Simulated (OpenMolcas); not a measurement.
# PH3 (phosphine), step by step

Wanted: a single-point energy (singlet PH3, HF/ANO-S-VDZ), then a single-point energy (singlet PH3, FCI/ANO-S-VDZ), then the excited states (singlet PH3, FCI/ANO-S-VDZ), then a single-point energy (doublet [PH3]+, FCI/ANO-S-VDZ), then a single-point energy (triplet PH3, FCI/ANO-S-VDZ) of H3P. 

The calculation is run with OpenMolcas 26.06.

**Experimental background.**

From NIST CCCBDB, for the gas: dipole moment 0.58 D.

The results are compared with them further down.

## 1. The structure to begin with

The species is PH3 (4 atoms), meant as a singlet with charge 0. SMILES: `P`. The shape is that of a PBE0-D4/def2-TZVP optimisation.

Bond lengths: P1–H2 1.420 Å, P1–H3 1.420 Å, P1–H4 1.420 Å. Angles: H2–P1–H3 93.1°, H2–P1–H4 93.1°, H3–P1–H4 93.1°.

## 2. The energy at HF/ANO-S-VDZ (RICD fitting) (run 1)

step1.inp

```
&gateway
coord
4
bohr
P      0.65384524    -0.61699558    -0.62890085
H      1.19222821    -0.06425069     1.94074873
H     -1.90011962    -1.25288842    -0.10809233
H      0.05423514     1.93413469    -1.20356657
basis=ANO-S-VDZ
group=NoSym
ricd
&seward
&scf
prorbitals=1
```

Run with:

```console
export MOLCAS_MEM=1860
pymolcas step1.inp > step1.log
```

Log:

```text
--- Start Module: gateway ---
[...]
--- Stop Module: gateway /rc=_RC_ALL_IS_WELL_ ---
--- Start Module: seward ---
[...]
      Basis functions           19
--- Stop Module: seward /rc=_RC_ALL_IS_WELL_ ---
--- Start Module: scf ---
[...]
       Convergence after   9 Iterations
[...]
::    Total SCF energy                               -342.4168796157
[...]
      Total spin, S                                     0.0000000000
[...]
      Total electronic charge=   18.000000
      Total            charge=   -0.000000
[...]
      Dipole Moment (debye):
      Origin of the operator (angstrom)=    0.3050   -0.2878   -0.2933
                   X= -7.3018E-01               Y=  6.8920E-01               Z=  7.0215E-01           Total=  1.2252E+00
      Quadrupole Moment (debye*angstrom):
[...]
--- Stop Module: scf /rc=_RC_ALL_IS_WELL_ ---
[...]
```

Run time: 2.1 s. Hardware: 1 thread of Intel Xeon Platinum 8259CL at 2.50GHz (Skylake/Cascade Lake), shared host; peak memory 0.082 GiB.

## 3. The energy at FCI/ANO-S-VDZ (RICD fitting) (run 2)

step2.inp

```
&GATEWAY
  Coord
  4
  bohr
  P      0.65384524    -0.61699558    -0.62890085
  H      1.19222821    -0.06425069     1.94074873
  H     -1.90011962    -1.25288842    -0.10809233
  H      0.05423514     1.93413469    -1.20356657
  Basis=ANO-S-VDZ
  Group=NoSym
  RICD

&SEWARD

&RASSCF
  FileOrb=$CurrDir/step1.ScfOrb
  Spin=1
  Nactel=8 0 0
  Inactive=5
  Ras2=14
  CIRoot=3 3 1
  OrbListing=Nothing
  CIOnly
```

Run with:

```console
export MOLCAS_MEM=1860
pymolcas step2.inp > step2.log
```

Log:

```text
--- Start Module: gateway ---
[...]
--- Stop Module: gateway /rc=_RC_ALL_IS_WELL_ ---
--- Start Module: seward ---
[...]
      Basis functions           19
--- Stop Module: seward /rc=_RC_ALL_IS_WELL_ ---
--- Start Module: rasscf ---
[...]
      Number of active orbitals                 14
[...]
      Spin quantum number                      0.0
[...]
      Active orbitals                           14
[...]
      Number of CSFs                        273273
[...]
      Number of root(s) required                 3
[...]
      printout of CI-coefficients larger than  0.05 for root  1
      energy=    -342.494394
      conf/sym  11111111111111     Coeff  Weight
             1  22220000000000  -0.96917 0.93928
[...]
      Natural orbitals and occupation numbers for root  1
      sym 1:   1.985626   1.962509   1.962504   1.967141   0.000245   0.003364   0.003363   0.009874   0.037891   0.037883
               0.024900   0.002589   0.001055   0.001056
      Natural orbitals and occupation numbers for root  2
      sym 1:   1.980366   1.950613   1.950605   1.024704   0.957883   0.006490   0.006491   0.005318   0.047527   0.047515
               0.017464   0.002077   0.001473   0.001473
      Natural orbitals and occupation numbers for root  3
      sym 1:   1.976071   1.943319   1.954554   1.024868   0.000523   0.976838   0.053314   0.005292   0.022914   0.004119
               0.031097   0.002921   0.002544   0.001627
[...]
::    RASSCF root number  1 Total energy:   -342.49439431
::    RASSCF root number  2 Total energy:   -342.23748328
::    RASSCF root number  3 Total energy:   -342.20343261
[...]
      Total electronic charge=   18.000000
      Total            charge=   -0.000000
[...]
      Dipole Moment (debye):
      Origin of the operator (angstrom)=    0.3050   -0.2878   -0.2933
                   X= -8.7211E-01               Y=  5.0187E-01               Z=  1.7246E+00           Total=  1.9966E+00
      Quadrupole Moment (debye*angstrom):
[...]
--- Stop Module: rasscf /rc=_RC_ALL_IS_WELL_ ---
[...]
```

It took 36 s on 1 thread of Intel Xeon Platinum 8259CL at 2.50GHz (Skylake/Cascade Lake), shared host; peak memory 0.16 GiB.

The roots found:

| excited state | energy (eV) |
| --- | --- |
| 1 | 6.991 |
| 2 | 7.917 |

## 4. The excited states at FCI/ANO-S-VDZ (RICD fitting) (run 3)

step3.input

```
* H3P full CI
&gateway
coord
4
bohr
P      0.65384524    -0.61699558    -0.62890085
H      1.19222821    -0.06425069     1.94074873
H     -1.90011962    -1.25288842    -0.10809233
H      0.05423514     1.93413469    -1.20356657
basis=ANO-S-VDZ
group=NoSym
ricd
&seward
&rasscf
fileorb=$CurrDir/step1.ScfOrb
spin=1
nactel=8 0 0
inactive=5
ras2=14
ciroot=6 6 1
orblisting=Nothing
cionly
&rassi
nrofjobiphs=1 all
```

Run with:

```console
export MOLCAS_MEM=1860
pymolcas step3.input > step3.log
```

Log:

```text
--- Start Module: gateway ---
[...]
--- Stop Module: gateway /rc=_RC_ALL_IS_WELL_ ---
[...]
      Basis functions           19
[...]
--- Start Module: rasscf ---
[...]
      Number of active orbitals                 14
[...]
      Spin quantum number                      0.0
[...]
      Active orbitals                           14
[...]
      Number of CSFs                        273273
[...]
      Number of root(s) required                 6
[...]
      printout of CI-coefficients larger than  0.05 for root  1
      energy=    -342.494394
      conf/sym  11111111111111     Coeff  Weight
             1  22220000000000   0.96917 0.93928
[...]
      Natural orbitals and occupation numbers for root  1
      sym 1:   1.985626   1.962509   1.962504   1.967141   0.000245   0.003364   0.003363   0.009874   0.037891   0.037883
               0.024900   0.002589   0.001055   0.001056
      Natural orbitals and occupation numbers for root  2
      sym 1:   1.980366   1.950613   1.950605   1.024702   0.957886   0.006490   0.006491   0.005318   0.047528   0.047515
               0.017464   0.002077   0.001473   0.001473
      Natural orbitals and occupation numbers for root  3
      sym 1:   1.976054   1.943630   1.954263   1.024648   0.000501   0.977063   0.053542   0.005320   0.023029   0.004129
               0.030759   0.002556   0.002900   0.001607
      Natural orbitals and occupation numbers for root  4
      sym 1:   1.976190   1.956118   1.941595   1.026237   0.000651   0.051706   0.975436   0.005103   0.004017   0.022321
               0.033283   0.003103   0.001793   0.002446
      Natural orbitals and occupation numbers for root  5
      sym 1:   1.977497   1.940472   1.933492   1.026852   0.037840   0.057103   0.059946   0.008650   0.006197   0.938903
               0.005062   0.001405   0.002485   0.004095
      Natural orbitals and occupation numbers for root  6
      sym 1:   1.977496   1.933537   1.940453   1.026830   0.037826   0.059971   0.057066   0.008655   0.938927   0.006200
               0.005058   0.001403   0.004102   0.002477
[...]
::    RASSCF root number  1 Total energy:   -342.49439431
::    RASSCF root number  2 Total energy:   -342.23748328
[...]
      Total electronic charge=   18.000000
      Total            charge=   -0.000000
[...]
      Dipole Moment (debye):
      Origin of the operator (angstrom)=    0.3050   -0.2878   -0.2933
                   X=  5.9555E-03               Y=  2.3337E-01               Z= -1.0622E+00           Total=  1.0875E+00
      Quadrupole Moment (debye*angstrom):
[...]
--- Stop Module: rasscf /rc=_RC_ALL_IS_WELL_ ---
[...]
--- Start Module: rassi ---
[...]
::    RASSI State    3     Total energy:    -342.20343261527898
::    RASSI State    4     Total energy:    -342.20340814067544
::    RASSI State    5     Total energy:    -342.12899828042856
::    RASSI State    6     Total energy:    -342.12899687533718
[...]
  SPIN-FREE ENERGIES:
  (Shifted by EMIN (a.u.) =       -342.4943943119)
 SF State       Relative EMIN(au)   Rel lowest level(eV)    D:o, cm**(-1)
     1             0.0000000000        0.0000000000              0.0000
     2             0.2569110337        6.9909053679          56385.4544
     3             0.2909616966        7.9174711101          63858.7111
     4             0.2909861712        7.9181370980          63864.0827
     5             0.3653960315        9.9429325457          80195.1593
     6             0.3653974366        9.9429707802          80195.4677
[...]
--- Stop Module: rassi /rc=_RC_ALL_IS_WELL_ ---
[...]
```

Wall time 13 min (1 thread of Intel Xeon Platinum 8259CL at 2.50GHz (Skylake/Cascade Lake), shared host); peak memory 0.17 GiB.

The roots found:

| excited state | energy (eV) | strength |
| --- | --- | --- |
| 1 | 6.991 | 0.2109 |
| 2 | 7.917 | 0.1417 |
| 3 | 7.918 | 0.1417 |
| 4 | 9.943 | 0.0186 |
| 5 | 9.943 | 0.0186 |

## 5. The doublet cation: the energy at FCI/ANO-S-VDZ (RICD fitting) (run 4)

step4.inp

```
* H3P full CI

&GATEWAY
 Coord
 4
 bohr
 P      0.65384524    -0.61699558    -0.62890085
 H      1.19222821    -0.06425069     1.94074873
 H     -1.90011962    -1.25288842    -0.10809233
 H      0.05423514     1.93413469    -1.20356657
 Basis=ANO-S-VDZ
 Group=NoSym
 RICD

&SEWARD

&RASSCF
 FileOrb=$CurrDir/step1.ScfOrb
 Spin=2
 Nactel=7 0 0
 Inactive=5
 Ras2=14
 CIRoot=3 3 1
 OrbListing=Nothing
 CIOnly
```

Run with:

```console
export MOLCAS_MEM=1860
pymolcas step4.inp > step4.log
```

Log:

```text
--- Start Module: gateway ---
[...]
--- Stop Module: gateway /rc=_RC_ALL_IS_WELL_ ---
--- Start Module: seward ---
[...]
      Basis functions           19
--- Stop Module: seward /rc=_RC_ALL_IS_WELL_ ---
--- Start Module: rasscf ---
[...]
      Number of active orbitals                 14
[...]
      Spin quantum number                      0.5
[...]
      Active orbitals                           14
[...]
      Number of CSFs                        182182
[...]
      Number of root(s) required                 3
[...]
      printout of CI-coefficients larger than  0.05 for root  1
      energy=    -342.132843
      conf/sym  11111111111111     Coeff  Weight
             1  222u0000000000   0.94841 0.89948
           785  2220000u000000  -0.11040 0.01219
           793  22ud0000u00000  -0.08455 0.00715
           801  2u2d00000u0000  -0.08454 0.00715
          4216  22uu0000d00000   0.08330 0.00694
          4224  2u2u00000d0000   0.08330 0.00694
[...]
      Natural orbitals and occupation numbers for root  1
      sym 1:   1.979649   1.956793   1.956786   1.002145   0.000145   0.001751   0.001750   0.002099   0.036764   0.036753
               0.023029   0.001289   0.000523   0.000523
      Natural orbitals and occupation numbers for root  2
      sym 1:   1.975933   1.959389   1.011602   1.939506   0.000185   0.001237   0.001849   0.001548   0.034587   0.040551
               0.027136   0.005356   0.000461   0.000661
      Natural orbitals and occupation numbers for root  3
      sym 1:   1.974823   1.012449   1.956629   1.942966   0.000186   0.001859   0.001211   0.001557   0.041153   0.033832
               0.026842   0.005356   0.000688   0.000448
[...]
::    RASSCF root number  1 Total energy:   -342.13284275
::    RASSCF root number  2 Total energy:   -341.99132265
::    RASSCF root number  3 Total energy:   -341.99128772
[...]
      Total electronic charge=   17.000000
      Total            charge=    1.000000
[...]
      Dipole Moment (debye):
      Origin of the operator (angstrom)=    0.3050   -0.2878   -0.2933
                   X= -1.8534E+00               Y=  2.0614E+00               Z=  1.0590E+00           Total=  2.9675E+00
      Center of Charge (angstrom)
[...]
--- Stop Module: rasscf /rc=_RC_ALL_IS_WELL_ ---
[...]
```

Run time: 18 s. Hardware: 1 thread of Intel Xeon Platinum 8259CL at 2.50GHz (Skylake/Cascade Lake), shared host; peak memory 0.17 GiB.

The roots found:

| excited state | energy (eV) |
| --- | --- |
| 1 | 3.851 |
| 2 | 3.852 |

## 6. The triplet: a single-point energy at FCI/ANO-S-VDZ (RICD fitting) (run 5)

step5.inp

```
>>> EXPORT MOLCAS_PRINT=2

&GATEWAY
 Coord
 4
 bohr
 P      0.65384524    -0.61699558    -0.62890085
 H      1.19222821    -0.06425069     1.94074873
 H     -1.90011962    -1.25288842    -0.10809233
 H      0.05423514     1.93413469    -1.20356657
 Basis = ANO-S-VDZ
 Group = NoSym
 RICD

&SEWARD

&RASSCF
 FileOrb = $CurrDir/step1.ScfOrb
 Spin = 3
 Nactel = 8 0 0
 Inactive = 5
 Ras2 = 14
 CIRoot = 3 3 1
 OrbListing = Nothing
 CIOnly
```

Run with:

```console
export MOLCAS_MEM=1860
pymolcas step5.inp > step5.log
```

Log:

```text
--- Start Module: gateway ---
[...]
--- Stop Module: gateway /rc=_RC_ALL_IS_WELL_ ---
--- Start Module: seward ---
[...]
      Basis functions           19
--- Stop Module: seward /rc=_RC_ALL_IS_WELL_ ---
--- Start Module: rasscf ---
[...]
      Number of active orbitals                 14
[...]
      Spin quantum number                      1.0
[...]
      Active orbitals                           14
[...]
      Number of CSFs                        455455
[...]
      Number of root(s) required                 3
[...]
      printout of CI-coefficients larger than  0.05 for root  1
      energy=    -342.251334
      conf/sym  11111111111111     Coeff  Weight
             1  222uu000000000  -0.93393 0.87223
            12  22u20u00000000  -0.07312 0.00535
           108  2u2200u0000000   0.07318 0.00536
           592  222u000000u000   0.12525 0.01569
           597  22u20000u00000  -0.05935 0.00352
           605  2u2200000u0000  -0.05943 0.00353
[...]
      Natural orbitals and occupation numbers for root  1
      sym 1:   1.979121   1.944815   1.944835   1.019778   0.965972   0.006028   0.006032   0.006561   0.051273   0.051298
               0.018131   0.002160   0.001998   0.001999
      Natural orbitals and occupation numbers for root  2
      sym 1:   1.981258   1.959368   1.951577   1.016332   0.000658   0.979866   0.003170   0.003403   0.011563   0.051518
               0.032087   0.004162   0.003596   0.001440
      Natural orbitals and occupation numbers for root  3
      sym 1:   1.981372   1.960324   1.950544   1.016373   0.000825   0.003195   0.979682   0.003303   0.049420   0.011501
               0.034189   0.004186   0.001503   0.003582
[...]
::    RASSCF root number  1 Total energy:   -342.25133377
::    RASSCF root number  2 Total energy:   -342.25084304
::    RASSCF root number  3 Total energy:   -342.25082103
[...]
      Total electronic charge=   18.000000
      Total            charge=   -0.000000
[...]
      Dipole Moment (debye):
      Origin of the operator (angstrom)=    0.3050   -0.2878   -0.2933
                   X= -2.9692E-01               Y=  3.0198E-01               Z=  2.3434E-01           Total=  4.8401E-01
      Quadrupole Moment (debye*angstrom):
[...]
--- Stop Module: rasscf /rc=_RC_ALL_IS_WELL_ ---
[...]
```

It took 48 s on 1 thread of Intel Xeon Platinum 8259CL at 2.50GHz (Skylake/Cascade Lake), shared host; peak memory 0.19 GiB.

The roots found:

| excited state | energy (eV) |
| --- | --- |
| 1 | 0.013 |
| 2 | 0.014 |

## 7. Outcome

| quantity | value |
| --- | --- |
| run 1, HF/ANO-S-VDZ: total energy | -342.41688 Eh |
| run 1, HF/ANO-S-VDZ: dipole moment | 1.23 D |
| run 1, HF/ANO-S-VDZ: HOMO energy | -10.62 eV |
| run 1, HF/ANO-S-VDZ: LUMO energy | 2.88 eV |
| run 1, HF/ANO-S-VDZ: HOMO–LUMO gap | 13.50 eV |
| run 2, FCI/ANO-S-VDZ: total energy | -342.49439 Eh |
| run 2, FCI/ANO-S-VDZ: dipole moment (CI density) | 1.29 D |
| run 2, FCI/ANO-S-VDZ: lowest excitation energy within this active space | 6.99 eV |
| doublet cation: total energy | -342.13284 Eh |
| doublet cation: lowest excitation energy within this active space | 3.85 eV |
| triplet: total energy | -342.25133 Eh |
| triplet: dipole moment (CI density) | 0.09 D |
| triplet: lowest excitation energy within this active space | 0.01 eV |
| vertical ionisation energy (to the doublet cation) | 9.838 eV |
| vertical energy of the triplet above the singlet | 6.614 eV |

In words: The vertical ionisation energy comes to 9.84 eV (949 kJ/mol). At this shape the triplet lies 6.61 eV (638 kJ/mol) above the singlet. Mulliken charges (run 1, HF/ANO-S-VDZ) run from -0.06 on H2 to +0.18 on P1. At HF/ANO-S-VDZ: The measured dipole moment is 0.58 D (NIST CCCBDB); the computed value is 0.65 D (111 %) too high. The basis has no diffuse functions, so Rydberg states are missing or pushed up, and the true lowest state may lie lower. The brightest of the 5 transitions from the ground state lies at 7.92 eV (157 nm, f = 0.283, degenerate roots summed); the lowest, at 6.99 eV, has f = 0.211.
